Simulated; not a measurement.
**CH2N (doublet): correlated methods under varied settings at distance N1–C2 = 1.722 Å**

Aim: run CH2N (doublet) at one geometry under a spread of methods and options, and see what each costs and gives.

Program: an electronic-structure code, Gaussian basis. Level of theory: the settings change from run to run. These are calculated values, not measurements.

22 further runs of the same task are left out: 4 for a known fault of the program, 15 that didn't finish, 3 set aside as unsound or not needed.

**1. The system**

The geometry derives from a PBE0/def2-TZVP stationary point (not a proven minimum). One bond is set to the value named and the two fragments are kept rigid.

4 atoms, charge 0, spin multiplicity 2.

Atoms are counted from 1 here; the program's logs count them from 0.

Bond lengths: C2–H3 1.099 Å, C2–H4 1.099 Å. Angles: H3–C2–H4 117.1°.

**2. CASSCF(5,3)/6-31G***

Input file in.yaml:

```yaml
crystal:
  periodic: [false, false, false]
  atoms:
    - {symbol: N, position_ang: [0.000000, 0.000000, 0.902810]}
    - {symbol: C, position_ang: [0.000000, 0.000000, -0.819190]}
    - {symbol: H, position_ang: [0.000000, -0.937350, -1.392119]}
    - {symbol: H, position_ang: [0.000000, 0.937349, -1.392119]}
basis:
  gaussian: {orbitals: "6-31G*"}
magnetization: {spin_polarized: false, initial_magnetization: 1}
correlation: {active_space: {window: {electrons: 5, orbitals: 3}}}
accuracy: high
scf: {lower_state_search: off}
output: {forces: true}
```

Run with:

```sh
$ dft run in.yaml --threads 1 --pin off --events-out ev --progress --plain --max-ram 2393MiB
```

Log:

```text
Functional definition: HF
  name "HF"
  cite "Fock, Z. Phys. 61, 126 (1930) doi:10.1007/BF01340294"
  parent pbe
  exchange = exact_x
  correlation = 0
these checks for a lower state are left out or cut short: stability, starts, cluster_reference, orbital_swaps, neighbouring_geometries, increment
687 factors; integrals over basis functions are off by at most 2.8e-9 eV
mean field evaluation 1: about -2536.2794 eV, gradient 1.9e1 eV
mean field evaluation 2: about -2536.2801 eV, gradient 1.9e1 eV
mean field evaluation 4: about -2537.6823 eV, gradient 3.8e0 eV
mean field evaluation 8: about -2537.7269 eV, gradient 2.6e-3 eV
mean field -2537.72688924 eV, -93.2597430463 hartree, gradient 1.2e-8 eV, S^2 0.750000; 0 other end points of the search recorded, 0 dependent functions left out
reference -2537.72688924 eV, -93.2597430463 hartree; 8, 7 occupied and 26, 27 virtual orbitals, 687 factors
state -2537.72688924 eV, -93.2597430463 hartree
the calculation of the forces begins
Total energy: -2537.72688924 eV, -93.2597430463 hartree
Atom 0 at     0.000000     0.000000     0.902810 Å, force     0.000000     0.000000   -11.052192 eV/Å
Atom 1 at     0.000000     0.000000    -0.819190 Å, force    -0.000000    -0.000000     9.382385 eV/Å
Atom 2 at     0.000000    -0.937350    -1.392119 Å, force    -0.000000     0.575135     0.834903 eV/Å
Atom 3 at     0.000000     0.937349    -1.392119 Å, force     0.000000    -0.575135     0.834903 eV/Å
Dipole moment:    -0.000000     0.000000    -0.687652 e Å
Checks for a lower state left out: stability, starts, cluster_reference, orbital_swaps, neighbouring_geometries, increment
```

It took 0.36 s on 1 thread of Intel Xeon 6975P-C, shared host.

From the report: 3 determinants; active occupations 2.00, 2.00, 1.00. With so small a space the active step adds no correlation: the energy is the mean field's.

**3. CCSD(T) on ROHF/cc-pVDZ**

Input file in.yaml:

```yaml
crystal:
  periodic: [false, false, false]
  atoms:
    - {symbol: N, position_ang: [0.000000, 0.000000, 0.902810]}
    - {symbol: C, position_ang: [0.000000, 0.000000, -0.819190]}
    - {symbol: H, position_ang: [0.000000, -0.937350, -1.392119]}
    - {symbol: H, position_ang: [0.000000, 0.937349, -1.392119]}
basis:
  gaussian: {orbitals: cc-pVDZ, point_charges: [{charge: 0.50, position_ang: [3.788, 0.910, -0.708]}]}
magnetization: {spin_polarized: false, initial_magnetization: 1}
correlation: {method: ccsd_t, electrons: outside_noble_gas, diis_vectors: 4}
scf: {omitted_lower_state_checks: [cluster_reference]}
```

Same command.

Log, shortened:

```text
Functional definition: HF
  name "HF"
  cite "Fock, Z. Phys. 61, 126 (1930) doi:10.1007/BF01340294"
  parent pbe
[...]
355 factors; integrals over basis functions are off by at most 1.4e-3 eV
[...]
mean field -2538.02651036 eV, -93.2707539197 hartree, gradient 1.4e-6 eV, S^2 0.750000; 7 other end points of the search recorded, 0 dependent functions left out
2 core orbitals not correlated: weight in the atoms' cores, before any rotation towards them, 1.000 or more for the frozen orbitals, at most 0.000 for the correlated occupied ones
reference -2538.02651036 eV, -93.2707539197 hartree; 6, 5 occupied and 30, 31 virtual orbitals, 355 factors
second order -8.48008871 eV of doubles, -0.08417019 eV of singles
cycle   1  -8.43971332 eV  change   -4.8e-2 eV  update   1.4e-1
[...]
cycle  23  -9.32099528 eV  change   -2.3e-6 eV  update   6.8e-6
perturbative correction -0.55243498 eV, -0.0203016110 hartree
WARN: these amplitudes may be one of several solutions (largest doubles amplitude 0.26, level shift 0.58 eV)
Total energy: -2547.89994062 eV, -93.6335957892 hartree
Checks for a lower state left out: cluster_reference
```

Wall time 1.3 s (1 thread of Intel Xeon 6975P-C, shared host).

From the report: correlation -9.8734 eV; T1 0.067; largest double amplitude 0.26. The report flags that the cluster equations may have other roots.

**4. CCSDT(Q) on UHF/STO-3G**

Input file in.yaml:

```yaml
crystal:
  periodic: [false, false, false]
  atoms:
    - {symbol: N, position_ang: [0.000000, 0.000000, 0.902810]}
    - {symbol: C, position_ang: [0.000000, 0.000000, -0.819190]}
    - {symbol: H, position_ang: [0.000000, -0.937350, -1.392119]}
    - {symbol: H, position_ang: [0.000000, 0.937349, -1.392119]}
basis:
  gaussian: {orbitals: STO-3G}
magnetization: {spin_polarized: true, initial_magnetization: 1}
correlation: {method: ccsdt_q, electrons: outside_noble_gas, diis_vectors: 12}
output: {forces: true}
```

Same command.

Log, shortened:

```text
Functional definition: HF
  name "HF"
  cite "Fock, Z. Phys. 61, 126 (1930) doi:10.1007/BF01340294"
  parent pbe
[...]
186 factors; integrals over basis functions are off by at most 3.7e-8 eV
[...]
mean field -2509.05897810 eV, -92.2062167439 hartree, gradient 6.9e-6 eV, S^2 1.856782; 6 other end points of the search recorded, 0 dependent functions left out
determinant -2509.05897810 eV, -92.2062167439 hartree, with singles and doubles -2511.38157728 eV, -92.2915706895 hartree
determinant -2507.60473498 eV, -92.1527742950 hartree, with singles and doubles -2510.87988531 eV, -92.2731338498 hartree
determinant -2507.05018565 eV, -92.1323949831 hartree, with singles and doubles -2509.56367346 eV, -92.2247639563 hartree
determinant -2509.05897810 eV, -92.2062167439 hartree, with singles and doubles -2511.57146821 eV, -92.2985490525 hartree
[...]
2 core orbitals not correlated: weight in the atoms' cores, before any rotation towards them, 1.000 or more for the frozen orbitals, at most 0.000 for the correlated occupied ones
reference -2509.05897810 eV, -92.2062167439 hartree; 6, 5 occupied and 4, 5 virtual orbitals, 186 factors
second order -1.33690410 eV of doubles, -0.00000000 eV of singles
cycle   1  -1.74965451 eV  change   -4.1e-1 eV  update   6.7e-2
[...]
cycle  30  -2.61279521 eV  change    5.6e-7 eV  update   8.4e-8
perturbative correction -0.02477738 eV, -0.0009105519 hartree
[...]
Total energy: -2511.69655069 eV, -92.3031457487 hartree
Atom 0 at     0.000000     0.000000     0.902810 Å, force     0.000000    -0.000000    -6.812670 eV/Å
Atom 1 at     0.000000     0.000000    -0.819190 Å, force    -0.000000    -0.000000     6.689971 eV/Å
Atom 2 at     0.000000    -0.937350    -1.392119 Å, force    -0.000000    -0.567417     0.061349 eV/Å
Atom 3 at     0.000000     0.937349    -1.392119 Å, force     0.000000     0.567417     0.061349 eV/Å
Dipole moment:     0.000000     0.000000    -0.230718 e Å
```

Run time: 6.5 s. Hardware: 1 thread of Intel Xeon 6975P-C, shared host.

From the report: ⟨S²⟩ of the determinant 1.857 (pure doublet: 0.75); correlation -2.6376 eV; T1 0.066; largest double amplitude 0.41. The determinant is far from a pure spin state, so its energy mixes those of several spin states (harmless only where they are near-degenerate, as at dissociation).

**5. BCCD on UHF/6-31++G****

in.yaml: that of step 4 with these lines changed.

```diff
@@ -8,5 +8,5 @@
 basis:
-  gaussian: {orbitals: STO-3G}
+  gaussian: {orbitals: "6-31++G**"}
 magnetization: {spin_polarized: true, initial_magnetization: 1}
-correlation: {method: ccsdt_q, electrons: outside_noble_gas, diis_vectors: 12}
+correlation: {method: bccd, electrons: valence}
 output: {forces: true}
```

The command is unchanged.

Log, shortened:

```text
Functional definition: HF
  name "HF"
  cite "Fock, Z. Phys. 61, 126 (1930) doi:10.1007/BF01340294"
  parent pbe
[...]
462 factors; integrals over basis functions are off by at most 6.9e-4 eV
[...]
mean field -2540.31148416 eV, -93.3547251578 hartree, gradient 1.9e-6 eV, S^2 1.755017; 7 other end points of the search recorded, 0 dependent functions left out
determinant -2540.31148416 eV, -93.3547251578 hartree, with singles and doubles -2547.42284244 eV, -93.6160627543 hartree
determinant -2539.29173114 eV, -93.3172499257 hartree, with singles and doubles -2546.95417276 eV, -93.5988394614 hartree
determinant -2538.61200667 eV, -93.2922705122 hartree, with singles and doubles -2545.68987493 eV, -93.5523773731 hartree
determinant -2537.15951381 eV, -93.2388923839 hartree, with singles and doubles -2545.10643505 eV, -93.5309363531 hartree
[...]
reference -2540.31148416 eV, -93.3547251578 hartree; 6, 5 occupied and 42, 43 virtual orbitals, 462 factors
second order -5.91093184 eV of doubles, -0.00000000 eV of singles
cycle   1  -7.17506375 eV  change    4.0e-2 eV  update   4.8e-2
[...]
cycle  18  -7.14625177 eV  change   -2.4e-7 eV  update   2.2e-6
WARN: the results are in doubt because among natural orbitals full CI differs from the method by -0.082 eV
[...]
Total energy: -2547.45773593 eV, -93.6173450665 hartree
Atom 0 at     0.000000     0.000000     0.902810 Å, force     0.000000     0.000000    -7.136821 eV/Å
Atom 1 at     0.000000     0.000000    -0.819190 Å, force    -0.000000    -0.000000     5.539398 eV/Å
Atom 2 at     0.000000    -0.937350    -1.392119 Å, force    -0.000000     0.235644     0.798711 eV/Å
Atom 3 at     0.000000     0.937349    -1.392119 Å, force     0.000000    -0.235644     0.798711 eV/Å
Dipole moment:    -0.000000     0.000000    -0.443246 e Å
In doubt: among natural orbitals full CI differs from the method by -0.082 eV
```

Run time: 10 s. Hardware: 1 thread of Intel Xeon 6975P-C, shared host; peak memory 0.27 GiB.

From the report: ⟨S²⟩ of the determinant 1.755 (pure doublet: 0.75); correlation -7.1463 eV; largest double amplitude 0.14. The determinant is far from a pure spin state, so its energy mixes those of several spin states (harmless only where they are near-degenerate, as at dissociation). The program marks this result as in doubt; its last lines say why.

**6. CCSDT(Q)/B on ROHF/6-31G**

in.yaml: that of step 5 with these lines changed.

```diff
@@ -8,5 +8,5 @@
 basis:
-  gaussian: {orbitals: "6-31++G**"}
-magnetization: {spin_polarized: true, initial_magnetization: 1}
-correlation: {method: bccd, electrons: valence}
+  gaussian: {orbitals: 6-31G}
+magnetization: {spin_polarized: false, initial_magnetization: 1}
+correlation: {method: ccsdt_q_b, electrons: valence}
 output: {forces: true}
```

The command is unchanged.

Log, shortened:

```text
Functional definition: HF
  name "HF"
  cite "Fock, Z. Phys. 61, 126 (1930) doi:10.1007/BF01340294"
  parent pbe
[...]
515 factors; integrals over basis functions are off by at most 9.2e-8 eV
[...]
mean field -2537.08371680 eV, -93.2361068954 hartree, gradient 7.1e-6 eV, S^2 0.750000; 13 other end points of the search recorded, 0 dependent functions left out
[...]
determinant -2537.08371680 eV, -93.2361068954 hartree, with singles and doubles -2543.92939759 eV, -93.4876810243 hartree
determinant -2536.15996899 eV, -93.2021597892 hartree, with singles and doubles -2541.48711467 eV, -93.3979287823 hartree
determinant -2535.84344591 eV, -93.1905277809 hartree, with singles and doubles -2540.99293912 eV, -93.3797681659 hartree
determinant -2533.28487987 eV, -93.0965022132 hartree, with singles and doubles -2539.87537766 eV, -93.3386985397 hartree
[...]
reference -2537.08371680 eV, -93.2361068954 hartree; 6, 5 occupied and 14, 15 virtual orbitals, 515 factors
second order -6.13416951 eV of doubles, -0.02592110 eV of singles
cycle   1  -5.92533910 eV  change    5.5e-2 eV  update   1.6e-1
[...]
cycle  30  -7.24842324 eV  change    1.6e-7 eV  update   4.9e-7
perturbative correction -0.06070347 eV, -0.0022308113 hartree
WARN: these amplitudes may be one of several solutions (largest doubles amplitude 0.34, level shift 0.70 eV)
[...]
Total energy: -2544.39284351 eV, -93.5047123475 hartree
Atom 0 at     0.000000     0.000000     0.902810 Å, force    -0.000000     0.000000    -6.130632 eV/Å
Atom 1 at     0.000000     0.000000    -0.819190 Å, force     0.000000    -0.000000     5.071139 eV/Å
Atom 2 at     0.000000    -0.937350    -1.392119 Å, force    -0.000000    -0.113404     0.529747 eV/Å
Atom 3 at     0.000000     0.937349    -1.392119 Å, force     0.000000     0.113404     0.529747 eV/Å
Dipole moment:     0.000000     0.000000    -0.433011 e Å
```

Run time: 25 s. Hardware: 1 thread of Intel Xeon 6975P-C, shared host; peak memory 0.35 GiB.

From the report: correlation -7.3091 eV; T1 0.063; largest double amplitude 0.34. The report flags that the cluster equations may have other roots.

**7. All runs side by side**

 † marks a result that the program doubts.

```
                                            level         correlated  functions  energy (eV)    time
                               CASSCF(5,3)/6-31G*                            34   -2537.7269  0.36 s
CCSD(T) on ROHF/cc-pVDZ (beside a point charge) †  outside noble gas         38   -2547.8999   1.3 s
                           CCSDT(Q) on UHF/STO-3G  outside noble gas         12   -2511.6966   6.5 s
                          BCCD on UHF/6-31++G** †            valence         50   -2547.4577    10 s
                       CCSDT(Q)/B on ROHF/6-31G †            valence         22   -2544.3928    25 s
```

**8. Results**

| quantity | value |
| --- | --- |
| runs | 5 |
| quickest | CASSCF(5,3)/6-31G*, 0.36 s |
| slowest | CCSDT(Q)/B on ROHF/6-31G †, 25 s |

What this shows: Total energies in different bases, with other cores or another treatment of relativity can't be set against each other. CCSDT(Q)/B on ROHF/6-31G † took 69 times as long as CASSCF(5,3)/6-31G*; the jobs differ in more than the method.
